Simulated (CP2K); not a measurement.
# CH3F (fluoromethane): PBE0/TZV2P-MOLOPT-PBE0-GTH (core potential)

What is the energy change on altering one bond length of CH3F (fluoromethane) at PBE0/TZV2P-MOLOPT-PBE0-GTH (core potential)? 

Program for the calculation: CP2K 2026.2.

2 further runs of the same task are left out: 2 that didn't finish.

**Experimental background.**

NIST CCCBDB quotes, for the gas: dipole moment 1.85 D.

The runs below are set against these values where they give the same quantity.

## 1. Starting point

CH3F has 5 atoms, charge 0, and is taken as a singlet. SMILES: `CF`. The shape is that of a PBE0-D4/def2-TZVP optimisation.

Bond lengths: C1–F2 1.376 Å, C1–H3 1.092 Å, C1–H4 1.092 Å, C1–H5 1.092 Å. Angles: F2–C1–H3 109.1°, F2–C1–H4 109.1°, F2–C1–H5 109.1°, H3–C1–H4 109.9°, H3–C1–H5 109.9°, H4–C1–H5 109.9°.

## 2. The energy at PBE0/TZV2P-MOLOPT-PBE0-GTH (core potential)

qs.inp

```
&GLOBAL
  PROJECT_NAME qs
  RUN_TYPE ENERGY
  PRINT_LEVEL MEDIUM
&END GLOBAL

&FORCE_EVAL
  METHOD QUICKSTEP
  &DFT
    BASIS_SET_FILE_NAME BASIS_MOLOPT_UZH
    BASIS_SET_FILE_NAME BASIS_ADMM_UZH
    POTENTIAL_FILE_NAME POTENTIAL_UZH
    CHARGE 0
    MULTIPLICITY 1
    &QS
      METHOD GPW
      EPS_DEFAULT 1.0E-10
    &END QS
    &MGRID
      CUTOFF 400
      REL_CUTOFF 50
      NGRIDS 4
    &END MGRID
    &POISSON
      PERIODIC NONE
      POISSON_SOLVER MULTIPOLE
    &END POISSON
    &SCF
      SCF_GUESS ATOMIC
      EPS_SCF 1.0E-06
      MAX_SCF 100
      ADDED_MOS 10
      &DIAGONALIZATION
        ALGORITHM STANDARD
      &END DIAGONALIZATION
      &MIXING
        METHOD DIRECT_P_MIXING
        ALPHA 0.4
      &END MIXING
    &END SCF
    &XC
      &XC_FUNCTIONAL
        &PBE
          SCALE_X 0.75
          SCALE_C 1.0
        &END PBE
      &END XC_FUNCTIONAL
      &HF
        FRACTION 0.25
        &SCREENING
          EPS_SCHWARZ 1.0E-09
          SCREEN_ON_INITIAL_P F
        &END SCREENING
        &INTERACTION_POTENTIAL
          POTENTIAL_TYPE COULOMB
        &END INTERACTION_POTENTIAL
        &MEMORY
          MAX_MEMORY 1050
        &END MEMORY
      &END HF
    &END XC
    &AUXILIARY_DENSITY_MATRIX_METHOD
      ADMM_TYPE ADMMS
      EXCH_CORRECTION_FUNC PBEX
    &END AUXILIARY_DENSITY_MATRIX_METHOD
    &PRINT
      &MOMENTS
        PERIODIC F
        REFERENCE COM
        MAX_MOMENT 1
      &END MOMENTS
      &MO ON
        ENERGIES T
        OCCUPATION_NUMBERS T
        NDIGITS 6
        &EACH
          QS_SCF 0
        &END EACH
        ADD_LAST NUMERIC
      &END MO
      &HIRSHFELD OFF
      &END HIRSHFELD
    &END PRINT
  &END DFT
  &SUBSYS
    &CELL
      ABC [angstrom] 9 8.5 8.8
      PERIODIC NONE
    &END CELL
    &COORD
      UNIT bohr
      C     -0.0958091     0.0621720     0.0147399
      F      2.0675494    -1.3426504    -0.3186078
      H     -1.7360914    -1.1846693    -0.1096041
      H     -0.1980433     1.5042220    -1.4588686
      H     -0.0374166     0.9609257     1.8721517
    &END COORD
    &TOPOLOGY
      &CENTER_COORDINATES
      &END CENTER_COORDINATES
    &END TOPOLOGY
    &KIND C
      BASIS_SET ORB TZV2P-MOLOPT-PBE0-GTH-q4
      BASIS_SET AUX_FIT admm-tzp-q4
      POTENTIAL GTH-PBE0-q4
    &END KIND
    &KIND F
      BASIS_SET ORB TZV2P-MOLOPT-PBE0-GTH-q7
      BASIS_SET AUX_FIT admm-tzp-q7
      POTENTIAL GTH-PBE0-q7
    &END KIND
    &KIND H
      BASIS_SET ORB TZV2P-MOLOPT-PBE0-GTH-q1
      BASIS_SET AUX_FIT admm-tzp-q1
      POTENTIAL GTH-PBE0-q1
    &END KIND
  &END SUBSYS
&END FORCE_EVAL
```

Command:

```sh
$ OMP_NUM_THREADS=1 cp2k.psmp qs.inp > qs.out
```

Log:

```text
CP2K| version string:                                       CP2K version 2026.2
[...]
 GLOBAL| Method name                                                        CP2K
[...]
 GLOBAL| Run type                                                         ENERGY
[...]
 DFT| Spin restricted Kohn-Sham (RKS) calculation                            RKS
 DFT| Multiplicity                                                             1
[...]
 DFT| Charge                                                                   0
[...]
 FUNCTIONAL| PBE:
 QS| Method:                                                                 GPW
[...]
 QS| Density cutoff [a.u.]:                                                200.0
[...]
 QS| Relative density cutoff [a.u.]:                                        25.0
[...]
                             - Atoms:                                          5
[...]
                             - Spherical basis functions:                    100
[...]
 Number of electrons:                                                         14
[...]
     1 P_Mix/Diag. 0.40E+00    3.3     1.40205430       -29.9285000312 -2.99E+01
[...]
    14 DIIS/Diag.  0.17E-05    2.5     0.00000087       -31.6684824074 -6.37E-12
  *** SCF run converged in    14 steps ***
[...]
  Overlap energy of the core charge distribution:               0.00000099710569
  Self energy of the core charge distribution:                -83.08486773324466
  Core Hamiltonian energy:                                     23.84803366461288
  Hartree energy:                                              35.02931251337937
  Exchange-correlation energy:                                 -5.73015055234971
  Hartree-Fock Exchange energy:                                -1.73081129692083
  Total energy:                                               -31.66848240741725
[...]
                     Mulliken Population Analysis
 #  Atom  Element  Kind  Atomic population                           Net charge
       1     C        1          3.899318                              0.100682
       2     F        2          7.284879                             -0.284879
       3     H        3          0.938382                              0.061618
       4     H        3          0.938739                              0.061261
       5     H        3          0.938682                              0.061318
 # Total charge                             14.000000                 -0.000000
[...]
  Dipole moment [Debye]
    X= -0.1515678E+01 Y=  0.9851395E+00 Z=  0.2341401E+00  Total=      1.8228007
 ENERGY| Total FORCE_EVAL ( QS ) energy [hartree]            -31.668482407417251
[...]
```

Wall time 37 s (1 thread of Arm Neoverse N1, shared host); peak memory 0.71 GiB.

## 3. The distorted shape, same level

calc.inp

```
&GLOBAL
 PROJECT_NAME calc
 RUN_TYPE ENERGY
 PRINT_LEVEL MEDIUM
&END GLOBAL
&FORCE_EVAL
 METHOD Quickstep
 &DFT
  BASIS_SET_FILE_NAME BASIS_MOLOPT_UZH
  BASIS_SET_FILE_NAME BASIS_ADMM_UZH
  POTENTIAL_FILE_NAME POTENTIAL_UZH
  CHARGE 0
  MULTIPLICITY 1
  &QS
   METHOD GPW
   EPS_DEFAULT 1.0E-10
  &END QS
  &MGRID
   CUTOFF 400
   REL_CUTOFF 50
   NGRIDS 4
  &END MGRID
  &POISSON
   PERIODIC NONE
   POISSON_SOLVER MULTIPOLE
  &END POISSON
  &SCF
   SCF_GUESS ATOMIC
   EPS_SCF 1.0E-06
   MAX_SCF 150
   ADDED_MOS 3
   &DIAGONALIZATION
    ALGORITHM STANDARD
   &END DIAGONALIZATION
   &MIXING
    METHOD DIRECT_P_MIXING
    ALPHA 0.4
   &END MIXING
  &END SCF
  &XC
   &XC_FUNCTIONAL
    &PBE
     SCALE_X 0.75
     SCALE_C 1.0
    &END PBE
   &END XC_FUNCTIONAL
   &HF
    FRACTION 0.25
    &SCREENING
     EPS_SCHWARZ 1.0E-09
     SCREEN_ON_INITIAL_P F
    &END SCREENING
    &INTERACTION_POTENTIAL
     POTENTIAL_TYPE COULOMB
    &END INTERACTION_POTENTIAL
    &MEMORY
     MAX_MEMORY 1050
    &END MEMORY
   &END HF
  &END XC
  &AUXILIARY_DENSITY_MATRIX_METHOD
   ADMM_TYPE ADMMS
   EXCH_CORRECTION_FUNC PBEX
  &END AUXILIARY_DENSITY_MATRIX_METHOD
  &PRINT
   &MOMENTS
    PERIODIC F
    REFERENCE COM
    MAX_MOMENT 1
   &END MOMENTS
   &MO ON
    ENERGIES T
    OCCUPATION_NUMBERS T
    NDIGITS 6
    &EACH
     QS_SCF 0
    &END EACH
    ADD_LAST NUMERIC
   &END MO
   &HIRSHFELD OFF
   &END HIRSHFELD
  &END PRINT
 &END DFT
 &SUBSYS
  &CELL
   ABC [angstrom] 9 8.7 9
   PERIODIC NONE
  &END CELL
  &COORD
   C      4.361600     4.225692     4.515413
   F      5.506400     3.482291     4.339013
   H      3.493600     3.565891     4.449613
   H      4.291271     5.217708     3.501687
   H      4.392500     4.701292     5.498313
  &END COORD
  &KIND C
   BASIS_SET ORB TZV2P-MOLOPT-PBE0-GTH-q4
   BASIS_SET AUX_FIT admm-tzp-q4
   POTENTIAL GTH-PBE0-q4
  &END KIND
  &KIND F
   BASIS_SET ORB TZV2P-MOLOPT-PBE0-GTH-q7
   BASIS_SET AUX_FIT admm-tzp-q7
   POTENTIAL GTH-PBE0-q7
  &END KIND
  &KIND H
   BASIS_SET ORB TZV2P-MOLOPT-PBE0-GTH-q1
   BASIS_SET AUX_FIT admm-tzp-q1
   POTENTIAL GTH-PBE0-q1
  &END KIND
 &END SUBSYS
&END FORCE_EVAL
```

Command:

```sh
$ OMP_NUM_THREADS=1 cp2k.psmp calc.inp > calc.out
```

Log:

```text
CP2K| version string:                                       CP2K version 2026.2
[...]
 GLOBAL| Method name                                                        CP2K
[...]
 GLOBAL| Run type                                                         ENERGY
[...]
 DFT| Spin restricted Kohn-Sham (RKS) calculation                            RKS
 DFT| Multiplicity                                                             1
[...]
 DFT| Charge                                                                   0
[...]
 FUNCTIONAL| PBE:
 QS| Method:                                                                 GPW
[...]
 QS| Density cutoff [a.u.]:                                                200.0
[...]
 QS| Relative density cutoff [a.u.]:                                        25.0
[...]
                             - Atoms:                                          5
[...]
                             - Spherical basis functions:                    100
[...]
 Number of electrons:                                                         14
[...]
     1 P_Mix/Diag. 0.40E+00    3.6     1.67989814       -29.8658168946 -2.99E+01
[...]
    15 DIIS/Diag.  0.63E-06    2.7     0.00000060       -31.6307884972 -4.01E-12
  *** SCF run converged in    15 steps ***
[...]
  Overlap energy of the core charge distribution:               0.00000066549827
  Self energy of the core charge distribution:                -83.08486773324466
  Core Hamiltonian energy:                                     23.58369717924026
  Hartree energy:                                              35.23247172383714
  Exchange-correlation energy:                                 -5.65849499214743
  Hartree-Fock Exchange energy:                                -1.70359534037999
  Total energy:                                               -31.63078849719642
[...]
                     Mulliken Population Analysis
 #  Atom  Element  Kind  Atomic population                           Net charge
       1     C        1          3.947863                              0.052137
       2     F        2          7.261767                             -0.261767
       3     H        3          0.921842                              0.078158
       4     H        3          0.946426                              0.053574
       5     H        3          0.922103                              0.077897
 # Total charge                             14.000000                 -0.000000
[...]
  Dipole moment [Debye]
    X= -0.1435977E+01 Y=  0.7499963E+00 Z=  0.4196269E+00  Total=      1.6735029
 ENERGY| Total FORCE_EVAL ( QS ) energy [hartree]            -31.630788497196423
[...]
```

Run time: 43 s. Hardware: 1 thread of Arm Neoverse N1, shared host; peak memory 0.78 GiB.

## 4. What came out

Level: PBE0/TZV2P-MOLOPT-PBE0-GTH (core potential).

| quantity | value |
| --- | --- |
| first shape: total energy | -31.66848 Eh |
| first shape: dipole moment | 1.82 D |
| first shape: HOMO energy | -9.80 eV |
| first shape: LUMO energy | 1.94 eV |
| first shape: HOMO–LUMO gap | 11.74 eV |
| distorted shape: total energy | -31.63079 Eh |
| distorted shape: dipole moment | 1.67 D |
| distorted shape: HOMO energy | -9.23 eV |
| distorted shape: LUMO energy | 1.48 eV |
| distorted shape: HOMO–LUMO gap | 10.71 eV |
| energy change with the C1–H4 bond stretched from 1.092 to 1.420 Å | 1.026 eV |

**Reading.** With the C1–H4 bond stretched from 1.092 to 1.420 Å the energy rises by 1.03 eV (99 kJ/mol). The measured dipole moment is 1.85 D (NIST CCCBDB); the computed value is 0.03 D (1.5 %) too low.
